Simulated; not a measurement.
According to r²SCAN (plane waves, PAW), NaI in the rock salt structure (Fm-3m) relaxes to a = 6.461 Å. Na has 6 nearest neighbours from 3.23 Å (octahedral); I has 6 nearest neighbours from 3.23 Å (octahedral). Its formation energy from the elements is -1.48 eV/atom, with no fitted shifts.

It is gapped at this level: 4.45 eV (direct). The valence maximum lies at Γ and the conduction minimum at Γ. HSE06 on the same cell gives 4.69 eV. Gap from r²SCAN with spin–orbit coupling: 4.12 eV. The electron mass is 0.28 mₑ (isotropic).

The bulk modulus is 17.2 GPa. The relaxed-ion elastic constants in GPa are C11 = 35.6, C12 = 8.0, C44 = 8.1. The elastic constants imply a Debye temperature near 169 K. Perturbation theory gives ε∞ = 3.16. Letting the ions move raises it to ε0 = 6.97. Born charges are Na +1.17, I -1.17 e. The phonon dispersion is stable (no imaginary branch). Without the LO–TO term the highest mode at Γ lies at 116 cm⁻¹. Bader charges are Na +0.87, I -0.87 e.

Measured, for comparison: gap (eV) 5.90 [temperature not stated; as given in arXiv:2211.14644] against 4.45 (4.12 with spin–orbit coupling); HSE06 4.69; a (Å) 6.409 [0 K or low temperature; as given in Klaus Doll, Hermann Stoll, Physical review. B, Condensed matter (1998), arXiv:cond-mat/9801031] against 6.461; B₀ (GPa) 17.9 [0 K or low temperature; 4 K; as given in Klaus Doll, Hermann Stoll, Physical review. B, Condensed matter (1998), arXiv:cond-mat/9801031] against 17.2. The calculation is for a static lattice.

The cell was relaxed with r²SCAN under the symmetry of its start. The references are the lowest solids computed at this level, not always the standard phases. Scalar-relativistic: spin–orbit coupling is off unless named, which matters more the heavier the elements.

Potentials: the later of the program's two PAW sets.
